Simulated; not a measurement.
### Question
IrO2 (rutile, P4_2/mnm) is relaxed with plane-wave PAW LDA. What lattice parameters of the conventional cell result?

### Answer
a = 4.433 Å, c = 3.137 Å.

### Question
Give the free coordinates with the occupied sites.

### Answer
In one choice of origin and axes:

| atom | site | symmetry | x | y | z |
|---|---|---|---|---|---|
| Ir | 2a | m.mm | 0.0000 | 0.0000 | 0.0000 |
| O | 4f | m.2m | 0.3091 | 0.3091 | 0.0000 |

### Question
Is it a metal or does it have a gap at this level?

### Answer
No gap at this level.

Measured, for comparison: a (Å) 4.505 [room temperature; as given in Zenji Hiroi, Progress in Solid State Chemistry (2015), arXiv:1503.02262] against 4.433; c (Å) 3.159 [room temperature; as given in Zenji Hiroi, Progress in Solid State Chemistry (2015), arXiv:1503.02262] against 3.137. The calculation is for a static lattice.

The LDA relaxation kept the symmetry of its start; of distortions, only those at the zone centre were tested. No spin polarisation was allowed. The volume moved by -18 % from the start of the relaxation. Spin–orbit coupling is left out wherever it is not named.

Potentials: the later of the program's two PAW sets.
